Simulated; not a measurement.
# BSiH₂ (quartet): correlated methods under varied settings at scale of all distances = 1.964, part 2 of 2

Gaussian basis; the settings change from run to run. The steps go on from the part before.

### Step 5. HF/6-31G

File in.yaml:

```yaml
crystal:
  periodic: [false, false, false]
  atoms:
    - {symbol: Si, position_ang: [0.000000, 0.000000, 0.887315]}
    - {symbol: B, position_ang: [0.000000, 0.000000, -2.786470]}
    - {symbol: H, position_ang: [0.000000, 2.381727, 2.581421]}
    - {symbol: H, position_ang: [0.000000, -2.381727, 2.581421]}
basis:
  gaussian: {orbitals: 6-31G}
magnetization: {spin_polarized: false, initial_magnetization: 3}
hamiltonian: {xc: hf}
output: {forces: true, orbitals: {seedname: orbitals}}
```

Run with:

```console
$ dft run in.yaml --threads 1 --pin off --events-out ev --progress --plain --max-ram 2393MiB
```

The log of the run, cut to the lines that bear on the results:

```text
Functional definition: HF
  name "HF"
  cite "Fock, Z. Phys. 61, 126 (1930) doi:10.1007/BF01340294"
  parent pbe
[...]
330 factors; integrals over basis functions are off by at most 2.0e-4 eV
[...]
mean field -8552.32678077 eV, -314.2922122180 hartree, gradient 9.6e-6 eV, S^2 3.750000; 15 other end points of the search recorded, 0 dependent functions left out
[...]
reference -8552.32678077 eV, -314.2922122180 hartree; 12, 9 occupied and 14, 17 virtual orbitals, 330 factors
WARN: the results are in doubt because the forces break the atoms' symmetry
Total energy: -8552.32678077 eV, -314.2922122180 hartree
Atom 0 at     0.000000     0.000000     0.887315 Å, force    -0.000000    -1.844550     1.179473 eV/Å
Atom 1 at     0.000000     0.000000    -2.786470 Å, force     0.000000    -0.045890     0.155489 eV/Å
Atom 2 at     0.000000     2.381727     2.581421 Å, force     0.000000     0.030731     0.040239 eV/Å
Atom 3 at     0.000000    -2.381727     2.581421 Å, force     0.000000     1.859709    -1.375201 eV/Å
Dipole moment:    -0.000000     0.690597    -0.678533 e Å
In doubt: the forces break the atoms' symmetry
```

It took 0.72 s on 1 thread of Arm Neoverse V2, shared host.

Mind the lines of doubt at the end of the log.

### Step 6. CCSD on UHF/6-31G

Edit in.yaml of step 5 so:

```diff
@@ -9,4 +9,3 @@
   gaussian: {orbitals: 6-31G}
-magnetization: {spin_polarized: false, initial_magnetization: 3}
-hamiltonian: {xc: hf}
-output: {forces: true, orbitals: {seedname: orbitals}}
+magnetization: {spin_polarized: true, initial_magnetization: 3}
+correlation: {method: ccsd, electrons: valence}
```

Launched as before.

The log of the run, cut to the lines that bear on the results:

```text
Functional definition: HF
  name "HF"
  cite "Fock, Z. Phys. 61, 126 (1930) doi:10.1007/BF01340294"
  parent pbe
[...]
330 factors; integrals over basis functions are off by at most 2.0e-4 eV
[...]
mean field -8553.92239048 eV, -314.3508497935 hartree, gradient 2.4e-6 eV, S^2 4.639477; 70 other end points of the search recorded, 0 dependent functions left out
determinant -8553.92239048 eV, -314.3508497935 hartree, with singles and doubles -8555.90910319 eV, -314.4238601388 hartree
determinant -8553.83645291 eV, -314.3476916459 hartree, with singles and doubles -8555.75952495 eV, -314.4183632397 hartree
determinant -8553.77909748 eV, -314.3455838727 hartree, with singles and doubles -8555.73446507 eV, -314.4174423063 hartree
determinant -8553.61376925 eV, -314.3395081721 hartree, with singles and doubles -8555.56544302 eV, -314.4112308603 hartree
[...]
determinant -8552.12333512 eV, -314.2847357282 hartree, with no singles and doubles
determinant -8552.08555208 eV, -314.2833472273 hartree, with no singles and doubles
determinant -8552.00843909 eV, -314.2805133769 hartree, with no singles and doubles
determinant -8551.34146905 eV, -314.2560026802 hartree, with no singles and doubles
determinant -8551.26162692 eV, -314.2530685361 hartree, with no singles and doubles
determinant -8552.33712352 eV, -314.2925923071 hartree, with singles and doubles -8555.97629758 eV, -314.4263294869 hartree
6 core orbitals not correlated: weight in the atoms' cores, before any rotation towards them, 1.000 or more for the frozen orbitals, at most 0.000 for the correlated occupied ones
reference -8553.92239048 eV, -314.3508497935 hartree; 6, 3 occupied and 14, 17 virtual orbitals, 330 factors
second order -1.10727708 eV of doubles, -0.00000000 eV of singles
cycle   1  -2.11105906 eV  change   -1.7e-8 eV  update   8.8e-6
[...]
cycle   5  -2.11103750 eV  change    5.5e-6 eV  update   5.4e-6
Total energy: -8556.03342798 eV, -314.4284289906 hartree
```

Wall time 34 s (1 thread of Arm Neoverse V2, shared host).

From the report: ⟨S²⟩ of the determinant 4.639 (pure quartet: 3.75); correlation -2.1110 eV; T1 0.067; largest double amplitude 0.23. The determinant is far from a pure spin state, so its energy mixes those of several spin states (harmless only where they are near-degenerate, as at dissociation).

### Step 7. The runs in one table

Where basis and cores are those of an earlier FCI/6-31G run (-8556.2068 eV), and the state is the same kind, the miss against it is given. † marks a result that the program doubts.

| level | correlated | functions | energy (eV) | from FCI (meV) | time |
| --- | --- | --- | --- | --- | --- |
| NEVPT4(SD)(7,5)/6-31G (mean of several states) | valence | 26 | -8556.0245 |  | 2 s |
| NEVPT4(SD)(9,7)/6-31G | valence | 26 | -8555.7648 |  | 4 s |
| MRCISD+Q(relaxed)(3,5)/6-31G (mean of several states) | valence | 26 | -8556.3037 |  | 11 s |
| HF/6-31G † |  | 26 | -8552.3268 | 3880.0 | 0.72 s |
| CCSD on UHF/6-31G | valence | 26 | -8556.0334 | 173.3 | 34 s |

### Step 8. Results

The summary covers parts 1 to 2.

| quantity | value |
| --- | --- |
| runs | 5 |
| quickest | HF/6-31G †, 0.72 s |
| slowest | CCSD on UHF/6-31G, 34 s |

**Reading.** Total energies in different bases, with other cores or another treatment of relativity can't be set against each other. CCSD on UHF/6-31G took 47 times as long as HF/6-31G †; the jobs differ in more than the method. Hartree-Fock, CASSCF and CASCI lack dynamic correlation by design.
